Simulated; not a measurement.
### Question
CaF2 (fluorite, Fm-3m) is relaxed with DFT-LDA with PAW potentials. What lattice parameters of the conventional cell result?

### Answer
a = 5.326 Å.

### Question
Is it a metal or does it have a gap at this level?

### Answer
A gap of 7.38 eV, indirect.

Measured, for comparison: gap (eV) 11.80 [indirect; temperature not stated; as given in E. Cadelano, G. Cappellini, The European Physical Journal B (2011), arXiv:1107.5962] against 7.38; a (Å) 5.466 [temperature not stated; as given in M. Råsander, M. A. Moram, The Journal of Chemical Physics (2015), arXiv:1505.02379] against 5.326. The calculation is for a static lattice.

The cell was relaxed with LDA under the symmetry of its start.

Potentials: the earlier of the program's two PAW sets. The files were generated under PBE; for other functionals the program regenerates the frozen cores, and for LDA and PBEsol the local potential too.
